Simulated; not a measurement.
# CH₃NSi: one molecule under many settings, part 2 of 2

Gaussian basis; the settings change from run to run. The steps go on from the part before.

### Step 7. HSE06/def2-mTZVP

Set apart from the defaults: D3(BJ) dispersion.

Input file in.yaml:

```yaml
crystal:
  periodic: [false, false, false]
  atoms:
    - {symbol: N, position_ang: [1.096306, -1.885168, 1.054185]}
    - {symbol: C, position_ang: [0.575969, -0.990760, 0.548729]}
    - {symbol: Si, position_ang: [-0.257320, 0.444212, -0.265378]}
    - {symbol: H, position_ang: [-1.415128, -0.083350, -1.019168]}
    - {symbol: H, position_ang: [0.729295, 1.077901, -1.166582]}
    - {symbol: H, position_ang: [-0.687021, 1.373165, 0.802013]}
basis:
  gaussian: {orbitals: def2-mTZVP}
hamiltonian: {xc: {name: HSE06}, dispersion: d3bj}
output: {forces: true}
```

Launch:

```console
$ dft run in.yaml --threads 4 --pin off --events-out ev --progress --plain --max-ram 10444MiB
```

The program printed:

```text
Functional definition: HSE06
  name "HSE06"
  cite "Heyd, Scuseria & Ernzerhof, J. Chem. Phys. 118, 8207 (2003) doi:10.1063/1.1564060"
  cite "Krukau, Vydrov, Izmaylov & Scuseria, J. Chem. Phys. 125, 224106 (2006) doi:10.1063/1.2404663"
  cite "Heyd & Scuseria, J. Chem. Phys. 120, 7274 (2004) doi:10.1063/1.1668634"
  cite "Ernzerhof & Perdew, J. Chem. Phys. 109, 3313 (1998) doi:10.1063/1.476928"
  cite "Perdew, Burke & Ernzerhof, Phys. Rev. Lett. 77, 3865 (1996) doi:10.1103/PhysRevLett.77.3865"
  parent pbe
  parameter a = 0.25
  parameter omega = 0.11/bohr
  # The whole range is PBE's own exchange, as in plane waves. The composition of these papers is wPBEh.
  exchange = pbe_x - a*pbe_x_sr(omega) + a*exact_x_sr(omega)
  correlation = pbe_c
622 factors; integrals over basis functions are off by at most 6.0e-4 eV
79 factors; integrals over basis functions are off by at most 7.8e-7 eV
mean field evaluation 1: about -10443.2983 eV, gradient 4.0e1 eV
mean field evaluation 2: about -10436.3290 eV, gradient 6.5e1 eV
mean field evaluation 4: about -10446.7544 eV, gradient 2.9e0 eV
mean field evaluation 8: about -10446.7754 eV, gradient 1.3e-1 eV
mean field -10446.77541980 eV, -383.9119155988 hartree, gradient 5.9e-5 eV, S^2 0.000000; 0 other end points of the search recorded, 0 dependent functions left out
the calculation of the forces begins
reference -10446.77545604 eV, -383.9119169307 hartree; 15, 15 occupied and 54, 54 virtual orbitals, 622 factors
Total energy: -10446.84157622 eV, -383.9143468027 hartree
Atom 0 at     1.096306    -1.885168     1.054185 Å, force     0.170948    -0.295566     0.169086 eV/Å
Atom 1 at     0.575969    -0.990760     0.548729 Å, force    -0.129183     0.224574    -0.129887 eV/Å
Atom 2 at    -0.257320     0.444212    -0.265378 Å, force    -0.019507     0.033544    -0.019013 eV/Å
Atom 3 at    -1.415128    -0.083350    -1.019168 Å, force    -0.021282    -0.000399    -0.015253 eV/Å
Atom 4 at     0.729295     1.077901    -1.166582 Å, force     0.009749     0.016497    -0.017092 eV/Å
Atom 5 at    -0.687021     1.373165     0.802013 Å, force    -0.010724     0.021349     0.012159 eV/Å
Dipole moment:    -0.333443     0.573740    -0.324939 e Å
```

It took 0.55 s on 4 threads of Arm Neoverse V2, shared host.

Largest force 0.381 eV/Å, dipole 3.55 D.

### Step 8. PBEsol/def2-TZVP

Set apart from the defaults: density fitting with cc-pVTZ-jkfit, D4 dispersion.

Changes to in.yaml since step 7:

```diff
@@ -10,4 +10,4 @@
 basis:
-  gaussian: {orbitals: def2-mTZVP}
-hamiltonian: {xc: {name: HSE06}, dispersion: d3bj}
+  gaussian: {orbitals: def2-TZVP, fitting: {mean_field: cc-pVTZ-jkfit}}
+hamiltonian: {xc: {name: PBEsol}, dispersion: d4}
 output: {forces: true}
```

The command is unchanged.

The program printed:

```text
Functional definition: PBEsol
  name "PBEsol"
  cite "Perdew et al., Phys. Rev. Lett. 100, 136406 (2008) doi:10.1103/PhysRevLett.100.136406"
  cite "Perdew, Burke & Ernzerhof, Phys. Rev. Lett. 77, 3865 (1996) doi:10.1103/PhysRevLett.77.3865"
  parent pbesol
  exchange = pbesol_x
  correlation = pbesol_c
369 factors; integrals over basis functions are off by at most 5.2e-1 eV
mean field evaluation 1: about -10416.7325 eV, gradient 4.7e1 eV
mean field evaluation 2: about -10400.1527 eV, gradient 9.1e1 eV
mean field evaluation 4: about -10421.4764 eV, gradient 7.6e0 eV
mean field evaluation 8: about -10421.6261 eV, gradient 1.1e-1 eV
mean field -10421.62617053 eV, -382.9876977352 hartree, gradient 2.9e-5 eV, S^2 0.000000; 0 other end points of the search recorded, 0 dependent functions left out
the calculation of the forces begins
reference -10421.62620695 eV, -382.9876990736 hartree; 15, 15 occupied and 102, 102 virtual orbitals, 369 factors
Total energy: -10421.65442903 eV, -382.9887362156 hartree
Atom 0 at     1.096306    -1.885168     1.054185 Å, force     0.656777    -1.130431     0.640652 eV/Å
Atom 1 at     0.575969    -0.990760     0.548729 Å, force    -0.672461     1.158283    -0.657428 eV/Å
Atom 2 at    -0.257320     0.444212    -0.265378 Å, force     0.111412    -0.191866     0.108822 eV/Å
Atom 3 at    -1.415128    -0.083350    -1.019168 Å, force    -0.178908    -0.079530    -0.116772 eV/Å
Atom 4 at     0.729295     1.077901    -1.166582 Å, force     0.150309     0.098793    -0.139093 eV/Å
Atom 5 at    -0.687021     1.373165     0.802013 Å, force    -0.067128     0.144750     0.163819 eV/Å
Dipole moment:    -0.323883     0.557274    -0.315593 e Å
```

It took 0.45 s on 4 threads of Arm Neoverse V2, shared host.

Largest force 1.492 eV/Å, dipole 3.45 D.

### Step 9. SPW92/6-31G

Set apart from the defaults: charge +1, multiplicity 2, atoms shaken by 0.15 Å, finite nuclei, the search for lower states set to light.

Input file in.yaml:

```yaml
crystal:
  periodic: [false, false, false]
  atoms:
    - {symbol: N, position_ang: [1.132400, -1.797110, 0.879167]}
    - {symbol: C, position_ang: [0.348193, -1.022161, 0.467982]}
    - {symbol: Si, position_ang: [-0.392609, 0.301326, -0.307802]}
    - {symbol: H, position_ang: [-1.471349, -0.151777, -1.112071]}
    - {symbol: H, position_ang: [0.707956, 1.018720, -0.992539]}
    - {symbol: H, position_ang: [-0.762762, 1.624770, 0.617528]}
basis:
  gaussian: {orbitals: 6-31G, nuclear_model: gaussian}
total_charge: 1
magnetization: {spin_polarized: true, initial_magnetization: 1}
hamiltonian: {xc: {name: SPW92}}
scf: {lower_state_search: light}
output: {forces: true}
```

The command is unchanged.

The program printed:

```text
Functional definition: SPW92
  name "SPW92"
  cite "Dirac, Proc. Camb. Phil. Soc. 26, 376 (1930) doi:10.1017/S0305004100016108"
  cite "Slater, Phys. Rev. 81, 385 (1951) doi:10.1103/PhysRev.81.385"
  cite "Perdew & Wang, Phys. Rev. B 45, 13244 (1992) doi:10.1103/PhysRevB.45.13244"
  exchange = slater_x
  correlation = pw_c
495 factors; integrals over basis functions are off by at most 1.7e-4 eV
mean field evaluation 1: about -10370.4797 eV, gradient 4.7e1 eV
mean field evaluation 2: about -10195.9057 eV, gradient 1.3e2 eV
mean field evaluation 4: about -10368.9564 eV, gradient 5.2e1 eV
mean field evaluation 8: about -10384.0932 eV, gradient 7.6e-1 eV
mean field evaluation 16: about -10384.0927 eV, gradient 1.3e-3 eV
mean field evaluation 32: about -10384.0537 eV, gradient 7.8e-1 eV
mean field -10384.09272691 eV, -381.6083691232 hartree, gradient 1.2e-5 eV, S^2 0.754419; 6 other end points of the search recorded, 0 dependent functions left out
the calculation of the forces begins
reference -10384.09275220 eV, -381.6083700524 hartree; 15, 14 occupied and 22, 23 virtual orbitals, 495 factors
Total energy: -10384.09275220 eV, -381.6083700524 hartree
Atom 0 at     1.132400    -1.797110     0.879167 Å, force     1.329493    -1.801586     0.807164 eV/Å
Atom 1 at     0.348193    -1.022161     0.467982 Å, force     0.466489    -0.544953     1.171110 eV/Å
Atom 2 at    -0.392609     0.301326    -0.307802 Å, force    -1.696666     2.215567    -0.444322 eV/Å
Atom 3 at    -1.471349    -0.151777    -1.112071 Å, force    -1.374288    -0.287548    -0.916074 eV/Å
Atom 4 at     0.707956     1.018720    -0.992539 Å, force     0.943731     0.902087    -0.414661 eV/Å
Atom 5 at    -0.762762     1.624770     0.617528 Å, force     0.331242    -0.483568    -0.203217 eV/Å
Dipole moment:    -0.414486     0.816717    -0.247233 e Å
```

Run time: 0.5 s. Hardware: 4 threads of Arm Neoverse V2, shared host.

Largest force 2.826 eV/Å, ⟨S²⟩ 0.754.

### Step 10. wB97M-V/def2-mTZVP

Set apart from the defaults: high accuracy.

Input file in.yaml:

```yaml
crystal:
  periodic: [false, false, false]
  atoms:
    - {symbol: N, position_ang: [1.096306, -1.885168, 1.054185]}
    - {symbol: C, position_ang: [0.575969, -0.990760, 0.548729]}
    - {symbol: Si, position_ang: [-0.257320, 0.444212, -0.265378]}
    - {symbol: H, position_ang: [-1.415128, -0.083350, -1.019168]}
    - {symbol: H, position_ang: [0.729295, 1.077901, -1.166582]}
    - {symbol: H, position_ang: [-0.687021, 1.373165, 0.802013]}
basis:
  gaussian: {orbitals: def2-mTZVP}
hamiltonian: {xc: {name: wB97M-V}}
accuracy: high
```

Same command.

The program printed:

```text
Functional definition: wB97M-V
  name "wB97M-V"
  cite "Mardirossian & Head-Gordon, J. Chem. Phys. 144, 214110 (2016) doi:10.1063/1.4952647"
  cite "Becke, J. Chem. Phys. 107, 8554 (1997) doi:10.1063/1.475007"
  cite "Vydrov & Van Voorhis, J. Chem. Phys. 133, 244103 (2010) doi:10.1063/1.3521275"
  # Of w^i u^j: cxij and so on, Table III.
  parameter omega = 0.3/bohr
  parameter cx = 0.15
  parameter cx01 = 1.007
  parameter cx10 = 0.259
  parameter css00 = 0.443
  parameter css04 = -1.437
  parameter css10 = -4.535
  parameter css20 = -3.390
  parameter css43 = 4.278
  parameter cos00 = 1.000
  parameter cos10 = 1.358
  parameter cos20 = 2.924
  parameter cos21 = -8.812
  parameter cos60 = -1.390
  parameter cos61 = 9.142
  parameter b = 6.0
  parameter c = 0.01
  gx(w, u) = 1 - cx + cx01*u + cx10*w
  gss(w, u) = css00 + css04*u^4 + css10*w + css20*w^2 + css43*w^4*u^3
  gos(w, u) = cos00 + cos10*w + (cos20 + cos21*u)*w^2 + (cos60 + cos61*u)*w^6
  exchange = spin_sum(e_x_unif_sr(omega)*gx(b97_w, b97_u_x)) + cx*exact_x_sr(omega) + exact_x_lr(omega)
  correlation = spin_sum(e_c_pw_mod_same_spin*gss(b97_w, b97_u_same))
      + integral(e_c_pw_mod_opposite_spin*gos(b97_w_opposite, b97_u_opposite)) + vv10(b, c)
1326 factors; integrals over basis functions are off by at most 3.9e-9 eV
303 factors; integrals over basis functions are off by at most 1.6e-9 eV
mean field evaluation 1: about -10449.0003 eV, gradient 3.7e1 eV
mean field evaluation 2: about -10447.7671 eV, gradient 4.6e1 eV
mean field evaluation 4: about -10452.1089 eV, gradient 1.6e0 eV
mean field evaluation 8: about -10452.1186 eV, gradient 4.0e-2 eV
mean field evaluation 16: about -10452.1186 eV, gradient 7.8e-7 eV
mean field -10452.11858680 eV, -384.1082733643 hartree, gradient 2.7e-8 eV, S^2 0.000000; 0 other end points of the search recorded, 0 dependent functions left out
reference -10452.11859121 eV, -384.1082735264 hartree; 15, 15 occupied and 54, 54 virtual orbitals, 1326 factors
Total energy: -10452.11859121 eV, -384.1082735264 hartree
```

It took 7 s on 4 threads of Arm Neoverse V2, shared host; peak memory 0.35 GiB.

### Step 11. The runs in one table

| level | charge | multiplicity | geometry | functions | energy (eV) | time |
| --- | --- | --- | --- | --- | --- | --- |
| PBEsol/def2-TZVPP | -1 | 2 | relaxed | 146 | -10420.342 | 0.9 s |
| revPBE/x2c-TZVPPall | 0 | 1 | relaxed | 146 | -10469.812 | 0.65 s |
| CAM-B3LYP/6-31++G** | 0 | 1 | relaxed | 79 | -10451.429 | 0.7 s |
| SVWN5/aug-cc-pVDZ | 0 | 1 | relaxed | 100 | -10398.784 | 0.4 s |
| BLYP/def2-mTZVP | 0 | 1 | shaken | 69 | -10451.862 | 0.5 s |
| HSE06/def2-mTZVP | 0 | 1 | relaxed | 69 | -10446.842 | 0.55 s |
| PBEsol/def2-TZVP | 0 | 1 | relaxed | 117 | -10421.654 | 0.45 s |
| SPW92/6-31G | 1 | 2 | shaken | 37 | -10384.093 | 0.5 s |
| wB97M-V/def2-mTZVP | 0 | 1 | relaxed | 69 | -10452.119 | 7 s |

### Step 12. Results

What follows sums up all 2 parts.

| quantity | value |
| --- | --- |
| runs | 9 |
| quickest | SVWN5/aug-cc-pVDZ, 0.4 s |
| slowest | wB97M-V/def2-mTZVP, 7 s |
| spread of total energies, same state and geometry | 71.0 eV |
| dipole, same state and geometry | 3.45 to 3.67 D |

**Reading.** wB97M-V/def2-mTZVP took 18 times as long as SVWN5/aug-cc-pVDZ. The jobs differ in tasks and options as well as level. The totals spread over 71 eV; they can't be compared across methods or bases. Some of these runs are scalar-relativistic and others not, which shifts the totals of all-electron atoms past neon by eV; core potentials, where a basis has them, take the core out of the total altogether. At the PBE0-D4/def2-TZVP geometry and in the same state, runs without warnings or point charges leave forces up to 2.13 eV/Å (SVWN5/aug-cc-pVDZ). At that geometry and state the dipole changes by 7 % between the lowest and highest value.
